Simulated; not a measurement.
# Chalcopyrite CdSnP2

The numbers are results of PBE-D3(BJ) (PAW), not measurements.

Numerical settings: plane-wave cutoff 520 eV, 8×8×8 k mesh, Fermi–Dirac smearing 0.01 eV, scalar-relativistic PAW data made under PBE.

Cell: relaxed at this level.

| Property | Result |
|---|---|
| volume per atom | 25.22 Å³/atom |
| bulk modulus B0 | 63.4 GPa |
| band gap | 0.42 eV |
| lattice constant a | 5.905 Å |
| lattice parameter c | 11.570 Å |
| pressure derivative B′ of the bulk modulus | 4.7 |

Measured, for comparison: band gap 1.17 eV (temperature not stated, no zero-point or thermal correction, direct or pseudo-direct at Γ; as tabulated in Ghosh et al. (2024), arXiv:2401.16805).

Note: the relaxation could not lower the start's symmetry, so the cell can be a saddle point above a distorted one; the bulk modulus comes from volumes at which shape and atoms were relaxed.

Spin–orbit coupling is not included.

The computed numbers hold no vibrational or temperature effects.
